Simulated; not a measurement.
# BH3 (singlet): wave-function methods side by side at scale of all distances = 1.493, cc-pVDZ

How much of the correlation energy of BH3 (singlet) does each wave-function method recover here?

Method: cc-pVDZ, core rule «outside noble gas», up to 1 orbitals frozen; program: unnamed code, Gaussian basis.

The runs, in order: UHF; CCSD(T) on RHF; BCCD(T) on RHF; CISD; CCSDT(Q) on RHF; CCSDTQ on RHF; CASSCF and MRCISD+Q, 2 electrons in 2 orbitals; CASSCF and NEVPT2, 2 electrons in 2 orbitals; CASSCF and MRCISD+Q, 6 electrons in 7 orbitals; CASSCF and MRCISD+Q(relaxed), 6 electrons in 7 orbitals; CASSCF and NEVPT2, 6 electrons in 7 orbitals; Full CI.

14 further runs of the same task are left out: 4 for a known fault of the program, 8 that didn't finish, 2 set aside as unsound or not needed.

### Step 1. The system

The geometry derives from a PBE0/def2-TZVP stationary point (not a proven minimum). All distances are scaled together.

4 atoms, charge 0, spin multiplicity 1.

Atoms are counted from 1 here; the program's logs count them from 0.

No contacts short enough for the rule that draws bonds.

In the tables R marks a restricted determinant and U an unrestricted one; 'pair' is the active space of 2 electrons in 2 orbitals; 'valence' is the active space of 6 electrons in 7 orbitals; energies count from the table's Hartree-Fock row.

### Step 2. UHF

The input, in.yaml:

```yaml
crystal:
  periodic: [false, false, false]
  atoms:
    - {symbol: B, position_ang: [0.000000, 0.000000, 0.000000]}
    - {symbol: H, position_ang: [1.781712, 0.021731, -0.000385]}
    - {symbol: H, position_ang: [-0.909677, 1.532135, -0.004236]}
    - {symbol: H, position_ang: [-0.872035, -1.553867, 0.004621]}
basis:
  gaussian: {orbitals: cc-pVDZ}
magnetization: {spin_polarized: true, initial_magnetization: 0}
hamiltonian: {xc: hf}
output: {orbitals: {seedname: orbitals}}
```

Launch:

```console
dft run in.yaml --threads 1 --pin off --events-out ev --progress --plain --max-ram 2393MiB
```

Output:

```text
Functional definition: HF
  name "HF"
  cite "Fock, Z. Phys. 61, 126 (1930) doi:10.1007/BF01340294"
  parent pbe
  exchange = exact_x
  correlation = 0
268 factors; integrals over basis functions are off by at most 1.7e-3 eV
mean field evaluation 1: about -711.3125 eV, gradient 6.9e0 eV
mean field evaluation 2: about -711.3122 eV, gradient 6.9e0 eV
mean field evaluation 4: about -712.0388 eV, gradient 9.2e-1 eV
mean field evaluation 8: about -712.0569 eV, gradient 4.6e-6 eV
mean field evaluation 16: about -712.0378 eV, gradient 2.5e-1 eV
mean field evaluation 32: about -703.9958 eV, gradient 1.7e1 eV
mean field -712.05687608 eV, -26.1676075464 hartree, gradient 9.4e-6 eV, S^2 0.000000; 0 other end points of the search recorded, 0 dependent functions left out
reference -712.05687608 eV, -26.1676075464 hartree; 4, 4 occupied and 25, 25 virtual orbitals, 268 factors
Total energy: -712.05687608 eV, -26.1676075464 hartree
```

Wall time 0.09 s (1 thread of Arm Neoverse V2, shared host).

From the report: ⟨S²⟩ of the determinant 0.000 (pure singlet: 0.00).

The unrestricted search falls back on the restricted solution.

### Step 3. CCSD(T) on RHF

Edit in.yaml of step 2 so:

```diff
@@ -9,4 +9,3 @@
   gaussian: {orbitals: cc-pVDZ}
-magnetization: {spin_polarized: true, initial_magnetization: 0}
-hamiltonian: {xc: hf}
-output: {orbitals: {seedname: orbitals}}
+magnetization: {spin_polarized: false}
+correlation: {method: ccsd_t, electrons: outside_noble_gas}
```

Same command.

Output:

```text
Functional definition: HF
  name "HF"
  cite "Fock, Z. Phys. 61, 126 (1930) doi:10.1007/BF01340294"
  parent pbe
  exchange = exact_x
  correlation = 0
268 factors; integrals over basis functions are off by at most 1.7e-3 eV
mean field evaluation 1: about -711.3125 eV, gradient 9.8e0 eV
mean field evaluation 2: about -711.3122 eV, gradient 9.8e0 eV
mean field evaluation 4: about -712.0389 eV, gradient 1.3e0 eV
mean field evaluation 8: about -712.0569 eV, gradient 1.4e-4 eV
mean field evaluation 16: about -712.0569 eV, gradient 1.1e-6 eV
mean field -712.05687608 eV, -26.1676075464 hartree, gradient 1.1e-6 eV, S^2 0.000000; 0 other end points of the search recorded, 0 dependent functions left out
1 core orbitals not correlated: weight in the atoms' cores, before any rotation towards them, 1.000 or more for the frozen orbitals, at most 0.000 for the correlated occupied ones
reference -712.05687608 eV, -26.1676075464 hartree; 3, 3 occupied and 25, 25 virtual orbitals, 268 factors
second order -2.90965677 eV of doubles, -0.00000000 eV of singles
cycle   1  -3.50450837 eV  change   -5.9e-1 eV  update   8.1e-2
cycle   2  -3.86269521 eV  change   -3.6e-1 eV  update   3.7e-2
cycle   3  -3.88960552 eV  change   -2.7e-2 eV  update   6.7e-3
cycle   4  -3.89078407 eV  change   -1.2e-3 eV  update   1.5e-3
cycle   5  -3.89055742 eV  change    2.3e-4 eV  update   5.1e-4
cycle   6  -3.89048482 eV  change    7.3e-5 eV  update   2.5e-4
cycle   7  -3.89048502 eV  change   -1.9e-7 eV  update   9.5e-5
cycle   8  -3.89050975 eV  change   -2.5e-5 eV  update   2.0e-5
cycle   9  -3.89049496 eV  change    1.5e-5 eV  update   4.2e-6
cycle  10  -3.89049815 eV  change   -3.2e-6 eV  update   1.1e-6
perturbative correction -0.12311098 eV, -0.0045242451 hartree
Total energy: -716.07048521 eV, -26.3151049614 hartree
```

Wall time 0.18 s (1 thread of Arm Neoverse V2, shared host).

From the report: correlation -4.0136 eV; T1 0.017; largest double amplitude 0.10.

### Step 4. BCCD(T) on RHF

Edit in.yaml of step 3 so:

```diff
@@ -10,2 +10,2 @@
 magnetization: {spin_polarized: false}
-correlation: {method: ccsd_t, electrons: outside_noble_gas}
+correlation: {method: bccd_t, electrons: outside_noble_gas}
```

Launched as before.

Output:

```text
Functional definition: HF
  name "HF"
  cite "Fock, Z. Phys. 61, 126 (1930) doi:10.1007/BF01340294"
  parent pbe
  exchange = exact_x
  correlation = 0
268 factors; integrals over basis functions are off by at most 1.7e-3 eV
mean field evaluation 1: about -711.3125 eV, gradient 9.8e0 eV
mean field evaluation 2: about -711.3122 eV, gradient 9.8e0 eV
mean field evaluation 4: about -712.0389 eV, gradient 1.3e0 eV
mean field evaluation 8: about -712.0569 eV, gradient 1.4e-4 eV
mean field evaluation 16: about -712.0569 eV, gradient 1.1e-6 eV
mean field -712.05687608 eV, -26.1676075464 hartree, gradient 1.1e-6 eV, S^2 0.000000; 0 other end points of the search recorded, 0 dependent functions left out
1 core orbitals not correlated: weight in the atoms' cores, before any rotation towards them, 1.000 or more for the frozen orbitals, at most 0.000 for the correlated occupied ones
reference -712.05687608 eV, -26.1676075464 hartree; 3, 3 occupied and 25, 25 virtual orbitals, 268 factors
second order -2.90965677 eV of doubles, -0.00000000 eV of singles
cycle   1  -3.51550203 eV  change   -6.1e-1 eV  update   8.1e-2
cycle   2  -3.83796982 eV  change   -3.2e-1 eV  update   3.6e-2
cycle   3  -3.88048691 eV  change   -4.3e-2 eV  update   8.7e-3
cycle   4  -3.88083470 eV  change   -3.5e-4 eV  update   2.1e-3
cycle   5  -3.88127490 eV  change   -4.4e-4 eV  update   5.5e-4
cycle   6  -3.88086961 eV  change    4.1e-4 eV  update   2.7e-4
cycle   7  -3.88104979 eV  change   -1.8e-4 eV  update   1.0e-4
cycle   8  -3.88105679 eV  change   -7.0e-6 eV  update   2.7e-5
cycle   9  -3.88103416 eV  change    2.3e-5 eV  update   5.2e-6
cycle  10  -3.88103790 eV  change   -3.7e-6 eV  update   1.4e-6
perturbative correction -0.13253465 eV, -0.0048705584 hartree
Total energy: -716.07044862 eV, -26.3151036169 hartree
```

It took 0.24 s on 1 thread of Arm Neoverse V2, shared host.

From the report: correlation -4.0136 eV; largest double amplitude 0.10.

### Step 5. CISD

Edit in.yaml of step 4 so:

```diff
@@ -9,3 +9,2 @@
   gaussian: {orbitals: cc-pVDZ}
-magnetization: {spin_polarized: false}
-correlation: {method: bccd_t, electrons: outside_noble_gas}
+correlation: {active_space: {ras: {orbitals: [3, 0, 25], electrons: 6, max_holes: 2, max_particles: 2}, fixed_orbitals: true}}
```

Launched as before.

Output:

```text
Functional definition: HF
  name "HF"
  cite "Fock, Z. Phys. 61, 126 (1930) doi:10.1007/BF01340294"
  parent pbe
  exchange = exact_x
  correlation = 0
268 factors; integrals over basis functions are off by at most 1.7e-3 eV
mean field evaluation 1: about -711.3125 eV, gradient 9.8e0 eV
mean field evaluation 2: about -711.3122 eV, gradient 9.8e0 eV
mean field evaluation 4: about -712.0389 eV, gradient 1.3e0 eV
mean field evaluation 8: about -712.0569 eV, gradient 1.4e-4 eV
mean field -712.05687608 eV, -26.1676075464 hartree, gradient 1.1e-6 eV, S^2 0.000000; 0 other end points of the search recorded, 0 dependent functions left out
reference -712.05687608 eV, -26.1676075464 hartree; 4, 4 occupied and 25, 25 virtual orbitals, 268 factors
state -715.71551016 eV, -26.3020598691 hartree
Total energy: -715.71551016 eV, -26.3020598691 hartree
```

Wall time 0.45 s (1 thread of Arm Neoverse V2, shared host).

From the report: 2,272 determinants.

### Step 6. CCSDT(Q) on RHF

Edit in.yaml of step 5 so:

```diff
@@ -9,2 +9,3 @@
   gaussian: {orbitals: cc-pVDZ}
-correlation: {active_space: {ras: {orbitals: [3, 0, 25], electrons: 6, max_holes: 2, max_particles: 2}, fixed_orbitals: true}}
+magnetization: {spin_polarized: false}
+correlation: {method: ccsdt_q, electrons: outside_noble_gas}
```

Same command.

Output:

```text
Functional definition: HF
  name "HF"
  cite "Fock, Z. Phys. 61, 126 (1930) doi:10.1007/BF01340294"
  parent pbe
  exchange = exact_x
  correlation = 0
518 factors; integrals over basis functions are off by at most 2.2e-7 eV
mean field evaluation 1: about -711.3125 eV, gradient 9.8e0 eV
mean field evaluation 2: about -711.3122 eV, gradient 9.8e0 eV
mean field evaluation 4: about -712.0389 eV, gradient 1.3e0 eV
mean field evaluation 8: about -712.0569 eV, gradient 1.4e-4 eV
mean field evaluation 16: about -712.0569 eV, gradient 1.1e-6 eV
mean field -712.05687053 eV, -26.1676073423 hartree, gradient 1.1e-6 eV, S^2 0.000000; 0 other end points of the search recorded, 0 dependent functions left out
1 core orbitals not correlated: weight in the atoms' cores, before any rotation towards them, 1.000 or more for the frozen orbitals, at most 0.000 for the correlated occupied ones
reference -712.05687053 eV, -26.1676073423 hartree; 3, 3 occupied and 25, 25 virtual orbitals, 518 factors
second order -2.90970822 eV of doubles, -0.00000000 eV of singles
cycle   1  -3.50452566 eV  change   -5.9e-1 eV  update   8.7e-2
cycle   2  -3.96147957 eV  change   -4.6e-1 eV  update   4.3e-2
cycle   3  -4.04352597 eV  change   -8.2e-2 eV  update   1.5e-2
cycle   4  -4.04911981 eV  change   -5.6e-3 eV  update   5.7e-3
cycle   5  -4.05414876 eV  change   -5.0e-3 eV  update   2.0e-3
cycle   6  -4.05254352 eV  change    1.6e-3 eV  update   6.9e-4
cycle   7  -4.05262728 eV  change   -8.4e-5 eV  update   3.2e-4
cycle   8  -4.05300230 eV  change   -3.8e-4 eV  update   1.2e-4
cycle   9  -4.05279051 eV  change    2.1e-4 eV  update   4.9e-5
cycle  10  -4.05277127 eV  change    1.9e-5 eV  update   1.4e-5
cycle  11  -4.05277917 eV  change   -7.9e-6 eV  update   4.4e-6
cycle  12  -4.05278017 eV  change   -1.0e-6 eV  update   1.1e-6
cycle  13  -4.05277967 eV  change    5.0e-7 eV  update   3.1e-7
perturbative correction -0.00391957 eV, -0.0001440414 hartree
Total energy: -716.11356976 eV, -26.3166882893 hartree
```

Run time: 0.6 s. Hardware: 1 thread of Arm Neoverse V2, shared host.

From the report: correlation -4.0567 eV; T1 0.016; largest double amplitude 0.11.

### Step 7. CCSDTQ on RHF

Edit in.yaml of step 6 so:

```diff
@@ -10,2 +10,2 @@
 magnetization: {spin_polarized: false}
-correlation: {method: ccsdt_q, electrons: outside_noble_gas}
+correlation: {method: ccsdtq, electrons: outside_noble_gas}
```

Same command.

Output:

```text
Functional definition: HF
  name "HF"
  cite "Fock, Z. Phys. 61, 126 (1930) doi:10.1007/BF01340294"
  parent pbe
  exchange = exact_x
  correlation = 0
518 factors; integrals over basis functions are off by at most 2.2e-7 eV
mean field evaluation 1: about -711.3125 eV, gradient 9.8e0 eV
mean field evaluation 2: about -711.3122 eV, gradient 9.8e0 eV
mean field evaluation 4: about -712.0389 eV, gradient 1.3e0 eV
mean field evaluation 8: about -712.0569 eV, gradient 1.4e-4 eV
mean field evaluation 16: about -712.0569 eV, gradient 1.1e-6 eV
mean field -712.05687053 eV, -26.1676073423 hartree, gradient 1.1e-6 eV, S^2 0.000000; 0 other end points of the search recorded, 0 dependent functions left out
1 core orbitals not correlated: weight in the atoms' cores, before any rotation towards them, 1.000 or more for the frozen orbitals, at most 0.000 for the correlated occupied ones
reference -712.05687053 eV, -26.1676073423 hartree; 3, 3 occupied and 25, 25 virtual orbitals, 518 factors
second order -2.90970822 eV of doubles, -0.00000000 eV of singles
cycle   1  -3.50452566 eV  change   -5.9e-1 eV  update   8.7e-2
cycle   2  -3.96781070 eV  change   -4.6e-1 eV  update   4.4e-2
cycle   3  -4.03911695 eV  change   -7.1e-2 eV  update   1.6e-2
cycle   4  -4.05149392 eV  change   -1.2e-2 eV  update   6.7e-3
cycle   5  -4.06151542 eV  change   -1.0e-2 eV  update   2.6e-3
cycle   6  -4.05796168 eV  change    3.6e-3 eV  update   8.8e-4
cycle   7  -4.05843749 eV  change   -4.8e-4 eV  update   3.7e-4
cycle   8  -4.05875146 eV  change   -3.1e-4 eV  update   1.6e-4
cycle   9  -4.05849253 eV  change    2.6e-4 eV  update   7.0e-5
cycle  10  -4.05839912 eV  change    9.3e-5 eV  update   2.6e-5
cycle  11  -4.05840339 eV  change   -4.3e-6 eV  update   9.1e-6
cycle  12  -4.05840592 eV  change   -2.5e-6 eV  update   4.5e-6
cycle  13  -4.05840645 eV  change   -5.3e-7 eV  update   1.7e-6
cycle  14  -4.05840619 eV  change    2.6e-7 eV  update   8.2e-7
cycle  15  -4.05840607 eV  change    1.2e-7 eV  update   3.6e-7
Total energy: -716.11527659 eV, -26.3167510145 hartree
```

Wall time 7.5 s (1 thread of Arm Neoverse V2, shared host).

From the report: correlation -4.0584 eV; T1 0.016; largest double amplitude 0.11.

### Step 8. CASSCF and MRCISD+Q, 2 electrons in 2 orbitals

Edit in.yaml of step 7 so:

```diff
@@ -9,3 +9,2 @@
   gaussian: {orbitals: cc-pVDZ}
-magnetization: {spin_polarized: false}
-correlation: {method: ccsdtq, electrons: outside_noble_gas}
+correlation: {method: fic_mrcisd_q, electrons: outside_noble_gas, active_space: {window: {electrons: 2, orbitals: 2}}}
```

Launched as before.

Output:

```text
Functional definition: HF
  name "HF"
  cite "Fock, Z. Phys. 61, 126 (1930) doi:10.1007/BF01340294"
  parent pbe
  exchange = exact_x
  correlation = 0
268 factors; integrals over basis functions are off by at most 1.7e-3 eV
mean field evaluation 1: about -711.3125 eV, gradient 9.8e0 eV
mean field evaluation 2: about -711.3122 eV, gradient 9.8e0 eV
mean field evaluation 4: about -712.0389 eV, gradient 1.3e0 eV
mean field evaluation 8: about -712.0569 eV, gradient 1.4e-4 eV
mean field -712.05687608 eV, -26.1676075464 hartree, gradient 1.1e-6 eV, S^2 0.000000; 0 other end points of the search recorded, 0 dependent functions left out
reference -712.05687608 eV, -26.1676075464 hartree; 4, 4 occupied and 25, 25 virtual orbitals, 268 factors
state -712.88499301 eV, -26.1980402825 hartree
contracted CI cycle   1: correlation 0.00000000 eV, 0.0000000000 hartree, residual 1.14e1 eV
contracted CI cycle   2: correlation -2.76731567 eV, -0.1016969753 hartree, residual 2.60e0 eV
contracted CI cycle   3: correlation -2.95387146 eV, -0.1085527741 hartree, residual 9.43e-1 eV
contracted CI cycle   4: correlation -2.97551045 eV, -0.1093479920 hartree, residual 2.87e-1 eV
contracted CI cycle   5: correlation -2.97743309 eV, -0.1094186480 hartree, residual 9.33e-2 eV
contracted CI cycle   6: correlation -2.97766251 eV, -0.1094270789 hartree, residual 4.22e-2 eV
contracted CI cycle   7: correlation -2.97771149 eV, -0.1094288788 hartree, residual 1.86e-2 eV
contracted CI cycle   8: correlation -2.97772090 eV, -0.1094292249 hartree, residual 7.38e-3 eV
contracted CI cycle   9: correlation -2.97772225 eV, -0.1094292742 hartree, residual 2.78e-3 eV
contracted CI cycle  10: correlation -2.97772247 eV, -0.1094292823 hartree, residual 1.16e-3 eV
state -712.88499301 eV, -26.1980402825 hartree; corrected -716.15005908 eV, -26.3180292474 hartree
Total energy: -716.15005908 eV, -26.3180292474 hartree
```

Wall time 0.24 s (1 thread of Arm Neoverse V2, shared host).

From the report: 4 determinants; active occupations 1.92, 0.08.

### Step 9. CASSCF and NEVPT2, 2 electrons in 2 orbitals

Edit in.yaml of step 8 so:

```diff
@@ -9,2 +9,2 @@
   gaussian: {orbitals: cc-pVDZ}
-correlation: {method: fic_mrcisd_q, electrons: outside_noble_gas, active_space: {window: {electrons: 2, orbitals: 2}}}
+correlation: {method: sc_nevpt2, electrons: outside_noble_gas, active_space: {window: {electrons: 2, orbitals: 2}}}
```

Launched as before.

Output:

```text
Functional definition: HF
  name "HF"
  cite "Fock, Z. Phys. 61, 126 (1930) doi:10.1007/BF01340294"
  parent pbe
  exchange = exact_x
  correlation = 0
268 factors; integrals over basis functions are off by at most 1.7e-3 eV
mean field evaluation 1: about -711.3125 eV, gradient 9.8e0 eV
mean field evaluation 2: about -711.3122 eV, gradient 9.8e0 eV
mean field evaluation 4: about -712.0389 eV, gradient 1.3e0 eV
mean field evaluation 8: about -712.0569 eV, gradient 1.4e-4 eV
mean field -712.05687608 eV, -26.1676075464 hartree, gradient 1.1e-6 eV, S^2 0.000000; 0 other end points of the search recorded, 0 dependent functions left out
reference -712.05687608 eV, -26.1676075464 hartree; 4, 4 occupied and 25, 25 virtual orbitals, 268 factors
state -712.88499301 eV, -26.1980402825 hartree
state -712.88499301 eV, -26.1980402825 hartree; corrected -715.13136053 eV, -26.2805927660 hartree
Total energy: -715.13136053 eV, -26.2805927660 hartree
```

Wall time 0.12 s (1 thread of Arm Neoverse V2, shared host).

From the report: 4 determinants; active occupations 1.92, 0.08.

### Step 10. CASSCF and MRCISD+Q, 6 electrons in 7 orbitals

Edit in.yaml of step 9 so:

```diff
@@ -9,2 +9,2 @@
   gaussian: {orbitals: cc-pVDZ}
-correlation: {method: sc_nevpt2, electrons: outside_noble_gas, active_space: {window: {electrons: 2, orbitals: 2}}}
+correlation: {method: fic_mrcisd_q, electrons: outside_noble_gas, active_space: {window: {electrons: 6, orbitals: 7}, shells: [{species: B, l: s, shell: 2}, {species: B, l: p, shell: 2}, {species: H, l: s, shell: 1}]}}
```

Launched as before.

Output:

```text
Functional definition: HF
  name "HF"
  cite "Fock, Z. Phys. 61, 126 (1930) doi:10.1007/BF01340294"
  parent pbe
  exchange = exact_x
  correlation = 0
518 factors; integrals over basis functions are off by at most 2.2e-7 eV
mean field evaluation 1: about -711.3125 eV, gradient 9.8e0 eV
mean field evaluation 2: about -711.3122 eV, gradient 9.8e0 eV
mean field evaluation 4: about -712.0389 eV, gradient 1.3e0 eV
mean field evaluation 8: about -712.0569 eV, gradient 1.4e-4 eV
mean field -712.05687053 eV, -26.1676073423 hartree, gradient 1.1e-6 eV, S^2 0.000000; 0 other end points of the search recorded, 0 dependent functions left out
reference -712.05687053 eV, -26.1676073423 hartree; 4, 4 occupied and 25, 25 virtual orbitals, 518 factors
state -714.81436811 eV, -26.2689435094 hartree
contracted CI cycle   1: correlation 0.00000000 eV, 0.0000000000 hartree, residual 8.29e0 eV
contracted CI cycle   2: correlation -1.20679972 eV, -0.0443490716 hartree, residual 1.71e0 eV
contracted CI cycle   3: correlation -1.25662180 eV, -0.0461799992 hartree, residual 3.40e-1 eV
contracted CI cycle   4: correlation -1.25848425 eV, -0.0462484430 hartree, residual 6.87e-2 eV
contracted CI cycle   5: correlation -1.25856110 eV, -0.0462512675 hartree, residual 1.41e-2 eV
contracted CI cycle   6: correlation -1.25856426 eV, -0.0462513836 hartree, residual 3.21e-3 eV
contracted CI cycle   7: correlation -1.25856442 eV, -0.0462513894 hartree, residual 6.35e-4 eV
state -714.81436811 eV, -26.2689435094 hartree; corrected -716.10677971 eV, -26.3164387598 hartree
Total energy: -716.10677971 eV, -26.3164387598 hartree
Checks for a lower state left out: starts, orbital_swaps
```

Run time: 0.72 s. Hardware: 1 thread of Arm Neoverse V2, shared host.

From the report: 321 determinants; active occupations 1.93, 1.90, 1.90, 0.12, 0.06, 0.06, 0.01.

### Step 11. CASSCF and MRCISD+Q(relaxed), 6 electrons in 7 orbitals

The input, in.yaml:

```yaml
crystal:
  periodic: [false, false, false]
  atoms:
    - {symbol: B, position_ang: [0.000000, 0.000000, 0.000000]}
    - {symbol: H, position_ang: [1.781712, 0.021731, -0.000385]}
    - {symbol: H, position_ang: [-0.909677, 1.532135, -0.004236]}
    - {symbol: H, position_ang: [-0.872035, -1.553867, 0.004621]}
basis:
  gaussian: {orbitals: cc-pVDZ}
correlation: {method: fic_mrcisd_q_relaxed, electrons: outside_noble_gas, active_space: {window: {electrons: 6, orbitals: 7}, shells: [{species: B, l: s, shell: 2}, {species: B, l: p, shell: 2}, {species: H, l: s, shell: 1}]}}
```

Launched as before.

Output:

```text
Functional definition: HF
  name "HF"
  cite "Fock, Z. Phys. 61, 126 (1930) doi:10.1007/BF01340294"
  parent pbe
  exchange = exact_x
  correlation = 0
518 factors; integrals over basis functions are off by at most 2.2e-7 eV
mean field evaluation 1: about -711.3125 eV, gradient 9.8e0 eV
mean field evaluation 2: about -711.3122 eV, gradient 9.8e0 eV
mean field evaluation 4: about -712.0389 eV, gradient 1.3e0 eV
mean field evaluation 8: about -712.0569 eV, gradient 1.4e-4 eV
mean field -712.05687053 eV, -26.1676073423 hartree, gradient 1.1e-6 eV, S^2 0.000000; 0 other end points of the search recorded, 0 dependent functions left out
reference -712.05687053 eV, -26.1676073423 hartree; 4, 4 occupied and 25, 25 virtual orbitals, 518 factors
state -714.81436811 eV, -26.2689435094 hartree
contracted CI cycle   1: correlation 0.00000000 eV, 0.0000000000 hartree, residual 8.29e0 eV
contracted CI cycle   2: correlation -1.20679972 eV, -0.0443490716 hartree, residual 1.86e0 eV
contracted CI cycle   3: correlation -1.26961266 eV, -0.0466574048 hartree, residual 6.28e-1 eV
contracted CI cycle   4: correlation -1.27654956 eV, -0.0469123309 hartree, residual 2.49e-1 eV
contracted CI cycle   5: correlation -1.27757214 eV, -0.0469499100 hartree, residual 8.76e-2 eV
contracted CI cycle   6: correlation -1.27771759 eV, -0.0469552553 hartree, residual 3.34e-2 eV
contracted CI cycle   7: correlation -1.27774152 eV, -0.0469561349 hartree, residual 1.48e-2 eV
contracted CI cycle   8: correlation -1.27774711 eV, -0.0469563403 hartree, residual 7.59e-3 eV
contracted CI cycle   9: correlation -1.27774849 eV, -0.0469563910 hartree, residual 3.58e-3 eV
contracted CI cycle  10: correlation -1.27774876 eV, -0.0469564009 hartree, residual 1.45e-3 eV
contracted CI cycle  11: correlation -1.27774880 eV, -0.0469564023 hartree, residual 5.48e-4 eV
state -714.81436811 eV, -26.2689435094 hartree; corrected -716.12757355 eV, -26.3172029191 hartree
Total energy: -716.12757355 eV, -26.3172029191 hartree
Checks for a lower state left out: starts, orbital_swaps
```

Run time: 0.87 s. Hardware: 1 thread of Arm Neoverse V2, shared host.

From the report: 321 determinants; active occupations 1.93, 1.90, 1.90, 0.12, 0.06, 0.06, 0.01.

(Continued in part 2 of 2.)
